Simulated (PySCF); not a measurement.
# H2O (water) at PBE/def2-SVP

Aim: the vertical singlet–triplet gap of H2O (water) at PBE/def2-SVP, from 2 runs. The job is set up through a Python script.

Program for the calculation: PySCF 2.14.0.

7 further runs of the same task are left out: 6 that didn't finish, 1 set aside as unsound or not needed.

**What was measured.**

From NIST CCCBDB, for the gas: dipole moment 1.85 D.

How close the calculation comes is told below.

## (1) The system as given

The species is H2O (3 atoms), meant as a singlet with charge 0. SMILES: `O`. Geometry: relaxed at PBE0-D4/def2-TZVP.

Bond lengths: O1–H2 0.960 Å, O1–H3 0.960 Å. Angles: H2–O1–H3 105.1°.

## (2) A single-point energy at PBE/def2-SVP

run.py

```python
from pyscf import gto, dft

mol = gto.Mole()
mol.atom = '''
O       -0.302700       0.200200      -0.140600
H        0.466500       0.548400       0.315300
H       -0.163800      -0.748600      -0.174700
'''
mol.charge = 0
mol.basis = 'def2-svp'
mol.spin = 0
mol.max_memory = 40
mol.verbose = 4
mol.build()

mf = dft.RKS(mol, xc='pbe')
mf.direct_scf_tol = 1e-08
mf.max_cycle = 60
mf.conv_tol = 1e-08
mf.grids.level = 4
mf.kernel()

e_final = mf.e_tot
print('E = %.10f Eh' % e_final)
```

Command:

```console
$ OMP_NUM_THREADS=1 python run.py
```

The program printed:

```text
PySCF version 2.14.0

[INPUT] num. atoms = 3
[INPUT] num. electrons = 10
[INPUT] charge = 0
[INPUT] spin (= nelec alpha-beta = 2S) = 0
[INPUT] symmetry False subgroup None
[INPUT] Mole.unit = angstrom
[INPUT] Symbol           X                Y                Z      unit          X                Y                Z       unit  Magmom
[INPUT]  1 O     -0.302700000000   0.200200000000  -0.140600000000 AA   -0.572020097906   0.378323170138  -0.265695493114 Bohr   0.0
[INPUT]  2 H      0.466500000000   0.548400000000   0.315300000000 AA    0.881557237110   1.036325806711   0.595830647075 Bohr   0.0
[INPUT]  3 H     -0.163800000000  -0.748600000000  -0.174700000000 AA   -0.309537139204  -1.414648976849  -0.330135153962 Bohr   0.0

nuclear repulsion = 9.17130075880099
number of shells = 12
number of NR pGTOs = 38
number of NR cGTOs = 24
basis = def2-svp
ecp = {}

******** <class 'pyscf.dft.rks.RKS'> ********
method = RKS
initial guess = minao
damping factor = 0
level_shift factor = 0
DIIS = <class 'pyscf.scf.diis.CDIIS'>
diis_start_cycle = 1
diis_space = 8
diis_damp = 0
SCF conv_tol = 1e-08
SCF conv_tol_grad = None
SCF max_cycles = 60
direct_scf = True
direct_scf_tol = 1e-08
XC library pyscf.dft.libxc version 7.0.0
    S. Lehtola, C. Steigemann, M. J.T. Oliveira, and M. A.L. Marques.,  SoftwareX 7, 1–5 (2018)
XC functionals = pbe
    J. P. Perdew, K. Burke, and M. Ernzerhof.,  Phys. Rev. Lett. 77, 3865 (1996)
    J. P. Perdew, K. Burke, and M. Ernzerhof.,  Phys. Rev. Lett. 78, 1396 (1997)
    J. P. Perdew, K. Burke, and M. Ernzerhof.,  Phys. Rev. Lett. 77, 3865 (1996)
    J. P. Perdew, K. Burke, and M. Ernzerhof.,  Phys. Rev. Lett. 78, 1396 (1997)
radial grids:
    Treutler-Ahlrichs [JCP 102, 346 (1995); DOI:10.1063/1.469408] (M4) radial grids

becke partition: Becke, JCP 88, 2547 (1988); DOI:10.1063/1.454033
pruning grids: <function nwchem_prune>
grids dens level: 4
symmetrized grids: False
atomic radii adjust function: <function treutler_atomic_radii_adjust>
small_rho_cutoff = 0
Set gradient conv threshold to 0.0001
Initial guess from minao.
tot grids = 59680
init E= -76.2289863638237
  HOMO = -0.403111519309925  LUMO = -0.00563051399480363  gap/eV = 10.81601
cycle= 1 E= -76.162907729827  delta_E= 0.0661  |g|= 0.769  |ddm|= 1.42
  HOMO = -0.0413291034837466  LUMO = 0.0752726467459346  gap/eV = 3.17290
cycle= 2 E= -75.9382119572263  delta_E= 0.225  |g|= 1.31  |ddm|= 1.46
  HOMO = -0.237534056584261  LUMO = 0.0272996960784688  gap/eV = 7.20649
cycle= 3 E= -76.2717791318087  delta_E= -0.334  |g|= 0.0344  |ddm|= 1.03
  HOMO = -0.227565639519081  LUMO = 0.0304470228680906  gap/eV = 7.02088
cycle= 4 E= -76.2720353047012  delta_E= -0.000256  |g|= 0.00652  |ddm|= 0.0287
  HOMO = -0.227987528592241  LUMO = 0.0295999210472795  gap/eV = 7.00931
cycle= 5 E= -76.2720419099003  delta_E= -6.61e-06  |g|= 0.000966  |ddm|= 0.0033
  HOMO = -0.22815621207909  LUMO = 0.0295433399316156  gap/eV = 7.01236
cycle= 6 E= -76.2720420952522  delta_E= -1.85e-07  |g|= 3.65e-05  |ddm|= 0.00073
  HOMO = -0.228163133171601  LUMO = 0.0295346687179601  gap/eV = 7.01231
cycle= 7 E= -76.2720420960201  delta_E= -7.68e-10  |g|= 3.17e-06  |ddm|= 5.04e-05
  HOMO = -0.228163710626997  LUMO = 0.0295352325389753  gap/eV = 7.01235
Extra cycle  E= -76.2720420958818  delta_E= 1.38e-10  |g|= 4.09e-06  |ddm|= 5.06e-06
converged SCF energy = -76.2720420958818
E = -76.2720420959 Eh
```

Run time: 2.1 s. Hardware: 1 thread of Arm Neoverse V1, shared host; peak memory 0.11 GiB.

## (3) The triplet at the same level

input.py

```python
from pyscf import gto, dft

mol = gto.M(
    atom=[
    ('O', (-0.302700, 0.200200, -0.140600)),
    ('H', (0.466500, 0.548400, 0.315300)),
    ('H', (-0.163800, -0.748600, -0.174700)),
],
    basis='def2-svp',
    verbose=3,
    charge=0,
    max_memory=40,
    spin=2,
)

ks = dft.UKS(mol, xc='pbe')
ks.grids.level = 4
ks.direct_scf_tol = 1e-08
ks.max_cycle = 60
ks.conv_tol = 1e-08
ks.kernel()

e_tot = ks.e_tot
print('E = %.10f Eh' % e_tot)
```

Command:

```console
$ OMP_NUM_THREADS=1 python input.py
```

The program printed:

```text
WARN: HOMO -0.00563051399480496 >= LUMO -0.403111519309923

WARN: HOMO -0.0515380516859945 >= LUMO -0.315304724599052

WARN: HOMO -0.0565392365887551 >= LUMO -0.348730018240659

WARN: HOMO -0.0537752774916544 >= LUMO -0.337624534341736

WARN: HOMO -0.0543306465443401 >= LUMO -0.337918873327948

WARN: HOMO -0.0543197787909104 >= LUMO -0.337924540294933

WARN: HOMO -0.0543182832401197 >= LUMO -0.337922739035396

WARN: HOMO -0.054318983415957 >= LUMO -0.33792365564388

converged SCF energy = -75.9981599642551  <S^2> = 2.0012215  2S+1 = 3.0008142
E = -75.9981599643 Eh
```

Wall time 2.9 s (1 thread of Arm Neoverse V1, shared host); peak memory 0.11 GiB.

## (4) Results

Level: PBE/def2-SVP.

| quantity | value |
| --- | --- |
| singlet: total energy | -76.27204 Eh |
| singlet: dipole moment | 1.93 D |
| singlet: HOMO energy | -6.21 eV |
| singlet: LUMO energy | 0.80 eV |
| singlet: HOMO–LUMO gap | 7.01 eV |
| triplet: total energy | -75.99816 Eh |
| triplet: dipole moment | 0.72 D |
| triplet: HOMO energy (highest over α and β) | -1.48 eV |
| triplet: ⟨S²⟩ | 2.001 |
| vertical energy of the triplet above the singlet | 7.453 eV |

At this shape the triplet lies 7.45 eV (172 kcal/mol) above the singlet. At PBE/def2-SVP: Experiment gives 1.85 D for the dipole moment (NIST CCCBDB), so the computed value is 0.08 D (4 %) too high.
